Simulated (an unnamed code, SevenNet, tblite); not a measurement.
**Wurtzite GaN: properties by level of theory**

Reference values: lattice constant a 3.189 Å (measured, room temperature, not corrected to a static lattice; as tabulated in Lucero et al. (2012), arXiv:1111.4515); lattice parameter c 5.185 Å (measured, room temperature, no zero-point or thermal correction; as tabulated in Lucero et al. (2012), arXiv:1111.4515).

```tsv
level (code)	lattice parameter a (Å)	lattice parameter c (Å)
GFN1-xTB (tblite)	3.300	5.474
SevenNet-0	3.217	5.241
PBEsol (unnamed code)	3.183	5.185
r²SCAN (unnamed code)	3.183	5.184
HSE06 (unnamed code)	3.185	5.178
```

Differences from the reference values (errors of the level alone only where the reference is corrected to a static lattice):

| level | lattice constant a (%) | lattice parameter c (%) |
|---|---|---|
| GFN1-xTB | +3.48 | +5.57 |
| SevenNet-0 | +0.88 | +1.08 |
| PBEsol | -0.19 | 0.00 |
| r²SCAN | -0.19 | -0.02 |
| HSE06 | -0.13 | -0.14 |

Nearest: lattice constant a, not ranked (reference at room or unstated temperature); lattice parameter c, not ranked (reference at room or unstated temperature).

Machine-learned potentials (SevenNet-0) are trained on DFT data: a solid inside that data is no test of them.

Caveats: the method was fitted mainly to molecules (GFN1-xTB); the run uses a supercell at the zone centre in place of a k mesh (GFN1-xTB). The unnamed code's density-functional and Hartree–Fock values are scalar-relativistic unless marked +SOC, with PAW data made under PBE.

Differences are worked out from the printed values.

Static lattice: no zero-point or thermal effects.

The unnamed code is a quantum-chemistry and plane-wave program.
